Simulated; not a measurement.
InAs (zinc blende, space group No. 216), the unnamed program at the PBE level (PAW), all energies at zero smearing, with the estimated change up to a 700 eV cutoff added, with one set of potentials and settings (totals compare only within such a set). Cell of 2 atoms (1 In, 1 As): -10454.471 eV.

```json
[
 {"element": "In", "reference phase": "I4/mmm, 1 atoms in the cell", "E (eV/atom)": "-5597.8481"},
 {"element": "As", "reference phase": "R-3m, 2 atoms in the cell", "E (eV/atom)": "-4856.1377"}
]
```

Formation energy per atom, worked out: (-10454.471 − 1×(-5597.8481) − 1×(-4856.1377))/2 = -0.243 eV/atom (-23 kJ per mol of atoms), at 0 K, without zero-point energy or fitted corrections.

Measured, for comparison: ΔH_f (eV/atom) -0.31 [room temperature; 298 K; as given in Yubo Zhang, Daniil A. Kitchaev, Julia Yang et al., npj Computational Materials (2018), doi:10.1038/s41524-018-0065-z] against -0.24. The calculation is for a static lattice.

Space group F-43m (zinc blende). The PBE relaxation kept the symmetry of its start. The references are the lowest solids computed at this level, not always the standard phases.

Potentials: the later of the program's two PAW sets.
